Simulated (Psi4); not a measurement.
**C3H3NO (isoxazole) at BHLYP/def2-SVP**

What is the energy change on altering one bond length of C3H3NO (isoxazole) at BHLYP/def2-SVP? 

The results are computed with Psi4 1.11.

**The experiment to reproduce.**

NIST CCCBDB quotes, for the gas: dipole moment 2.9 D.

How close the calculation comes is told below.

## (1) Starting point

C3H3NO: 8 atoms, total charge 0, spin state singlet. As SMILES, `c1cnoc1`. The coordinates come from a PBE0-D4/def2-TZVP relaxation.

Bond lengths: C1–C2 1.416 Å, C2–N3 1.302 Å, N3–O4 1.373 Å, C1–C5 1.352 Å, O4–C5 1.333 Å, C1–H6 1.076 Å, C2–H7 1.080 Å, C5–H8 1.079 Å. Some angles: C1–C2–N3 112.0°, C2–C1–C5 102.7°, C2–N3–O4 105.7°, N3–O4–C5 109.2°, C1–C5–O4 110.4°, C1–C2–H7 129.0°, N3–C2–H7 119.0°, C2–C1–H6 128.9°, C5–C1–H6 128.4°, C1–C5–H8 133.5°.

## (2) A single-point energy at BHLYP/def2-SVP

Contents of input.in:

```
memory 2200 MB

molecule {
  C
  C 1 R2
  N 2 R3 1 A3
  O 3 R4 2 A4 1 D4
  C 4 R5 3 A5 2 D5
  H 1 R6 5 A6 4 D6
  H 2 R7 3 A7 4 D7
  H 5 R8 4 A8 3 D8

  R2 = 1.415599
  R3 = 1.302313
  A3 = 112.0318
  R4 = 1.372508
  A4 = 105.67061
  D4 = -0.0
  R5 = 1.332664
  A5 = 109.19404
  D5 = -0.00106
  R6 = 1.076359
  A6 = 128.37659
  D6 = 179.9989
  R7 = 1.080288
  A7 = 118.99134
  D7 = 179.99823
  R8 = 1.078657
  A8 = 116.10387
  D8 = 179.99825
  symmetry c1
  no_reorient
  no_com
}

set basis def2-SVP
set puream true
set e_convergence 1e-09
set d_convergence 1e-08
set scf_type pk
set dft_radial_points 99
set dft_spherical_points 590

energy_value = energy("bhhlyp")
print_variables()
```

Run with:

```sh
$ psi4 -n 1 input.in input.out
```

input.out:

```text
[...]
  Running in c1 symmetry.
[...]
  Nuclear repulsion =  163.234955995261288
[...]
  Multiplicity = 1
[...]
  Nalpha       = 18
  Nbeta        = 18
[...]
    Number of basis functions: 85
[...]
   @RKS iter   1:  -245.59056464954622   -1.60246e-01   5.23113e-03 ADIIS/DIIS
[...]
   @RKS iter  13:  -245.70154541784700   -8.24230e-13   3.70811e-09 DIIS
[...]
    Orbital Energies [Eh]
    ---------------------
    Doubly Occupied:
       1A    -19.777740     2A    -14.858414     3A    -10.673895
       4A    -10.638945     5A    -10.610948     6A     -1.293616
       7A     -0.987412     8A     -0.911095     9A     -0.721902
      10A     -0.685659    11A     -0.636100    12A     -0.561866
      13A     -0.533009    14A     -0.498825    15A     -0.474928
      16A     -0.382320    17A     -0.366084    18A     -0.323572
[...]
  @RKS Final Energy:  -245.70154541784700
   => Energetics <=
    Nuclear Repulsion Energy =            163.2349559952612879
    One-Electron Energy =                -655.7601557668222085
    Two-Electron Energy =                 263.8256992340917577
    DFT Exchange-Correlation Energy =     -17.0020448803778699
    Empirical Dispersion Energy =           0.0000000000000000
    VV10 Nonlocal Energy =                  0.0000000000000000
    Total Energy =                       -245.7015454178470009
[...]
 Multipole Moments:
 ------------------------------------------------------------------------------------
     Multipole            Electronic (a.u.)      Nuclear  (a.u.)        Total (a.u.)
 ------------------------------------------------------------------------------------
 L = 1.  Multiply by 2.5417464519 to convert [e a0] to [Debye]
 Dipole X            :         -0.0000002           -0.0000054           -0.0000055
 Dipole Y            :         -1.7308705            2.4897124            0.7588419
 Dipole Z            :          1.0484716           -1.9946542           -0.9461826
 Magnitude           :                                                    1.2128902
[...]
```

Wall time 22 s (1 thread of AMD EPYC 7R43 (Zen 3), shared host); peak memory 1.3 GiB.

## (3) The distorted shape: energy and gradient at BHLYP/def2-SVP

Contents of calc.in:

```
memory 2200 mb

molecule {
  C
  C 1 r2
  N 2 r3 1 a3
  O 3 r4 2 a4 1 d4
  C 4 r5 3 a5 2 d5
  H 1 r6 5 a6 4 d6
  H 2 r7 3 a7 4 d7
  H 5 r8 4 a8 3 d8

  r2 = 1.415599
  r3 = 1.302313
  a3 = 112.0318
  r4 = 1.372508
  a4 = 105.67061
  d4 = -0.0
  r5 = 1.332664
  a5 = 109.19404
  d5 = -0.00106
  r6 = 1.076359
  a6 = 128.37659
  d6 = 179.9989
  r7 = 1.9445
  a7 = 118.99135
  d7 = 179.99824
  r8 = 1.078657
  a8 = 116.10387
  d8 = 179.99825
  symmetry c1
}

set globals {
  basis def2-SVP
  puream true
  e_convergence 1e-09
  d_convergence 1e-08
  scf_type pk
  dft_radial_points 99
  dft_spherical_points 590
}

E, wfn = gradient("bhhlyp", return_wfn=True)
```

Run with:

```sh
$ psi4 calc.in calc.out -n 1
```

calc.out:

```text
[...]
  Running in c1 symmetry.
[...]
  Nuclear repulsion =  160.535865169722399
[...]
  Multiplicity = 1
[...]
  Nalpha       = 18
  Nbeta        = 18
[...]
    Number of basis functions: 85
[...]
   @RKS iter   1:  -245.38594548546229   -2.03117e-01   5.82180e-03 DIIS/ADIIS
[...]
   @RKS iter  13:  -245.55342633178279   -8.61178e-12   4.75702e-09 DIIS
[...]
    Orbital Energies [Eh]
    ---------------------
    Doubly Occupied:
       1A    -19.787513     2A    -14.866583     3A    -10.687177
       4A    -10.682162     5A    -10.622318     6A     -1.302665
       7A     -0.991665     8A     -0.919388     9A     -0.723225
      10A     -0.672956    11A     -0.622022    12A     -0.569843
      13A     -0.532321    14A     -0.486079    15A     -0.403633
      16A     -0.373153    17A     -0.365774    18A     -0.330505
[...]
  @RKS Final Energy:  -245.55342633178279
   => Energetics <=
    Nuclear Repulsion Energy =            160.5358651697223991
    One-Electron Energy =                -650.1275258140639153
    Two-Electron Energy =                 260.9440286818754657
    DFT Exchange-Correlation Energy =     -16.9057943693167410
    Empirical Dispersion Energy =           0.0000000000000000
    VV10 Nonlocal Energy =                  0.0000000000000000
    Total Energy =                       -245.5534263317827879
[...]
 Multipole Moments:
 ------------------------------------------------------------------------------------
     Multipole            Electronic (a.u.)      Nuclear  (a.u.)        Total (a.u.)
 ------------------------------------------------------------------------------------
 L = 1.  Multiply by 2.5417464519 to convert [e a0] to [Debye]
 Dipole X            :          0.0000182           -0.0000260           -0.0000078
 Dipole Y            :         -2.4447645            3.0919325            0.6471680
 Dipole Z            :          0.4616110           -1.5073890           -1.0457780
 Magnitude           :                                                    1.2298285
[...]
  -Total Gradient:
     Atom            X                  Y                   Z
    ------   -----------------  -----------------  -----------------
       1        0.000002954094    -0.008669741763     0.003128940113
       2        0.000002552310    -0.029040231913    -0.056083713883
       3       -0.000000237527    -0.021305214659     0.002875073376
       4        0.000002913085    -0.013564801885    -0.000787482153
       5       -0.000007146391     0.002951225372    -0.008874671820
       6        0.000000357927    -0.001101736725     0.000780168892
       7       -0.000003084399     0.070826493014     0.057327457479
       8        0.000001691160    -0.000096885881     0.001635604223
[...]
```

Run time: 25 s. Hardware: 1 thread of AMD EPYC 7R43 (Zen 3), shared host; peak memory 1.2 GiB.

## (4) Summary of results

Level: BHLYP/def2-SVP.

```
                                                         quantity          value
                                        first shape: total energy  -245.70155 Eh
                                       first shape: dipole moment         3.08 D
                                         first shape: HOMO energy       -8.80 eV
                                         first shape: LUMO energy        0.76 eV
                                       first shape: HOMO–LUMO gap        9.57 eV
                                    distorted shape: total energy  -245.55343 Eh
                                   distorted shape: dipole moment         3.13 D
                                     distorted shape: HOMO energy       -8.99 eV
                                     distorted shape: LUMO energy       -1.57 eV
                                   distorted shape: HOMO–LUMO gap        7.42 eV
                        distorted shape: largest force on an atom     4.686 eV/Å
energy change with the C2–H7 bond stretched from 1.080 to 1.944 Å       4.031 eV
```

In words: With the C2–H7 bond stretched from 1.080 to 1.944 Å the energy rises by 4.03 eV (93 kcal/mol). The first shape isn't relaxed at this level, so the change isn't measured from a minimum. A restricted reference can't describe the breaking bond well at this length. The measured dipole moment is 2.90 D (NIST CCCBDB); the computed value is 0.18 D (6 %) too high.
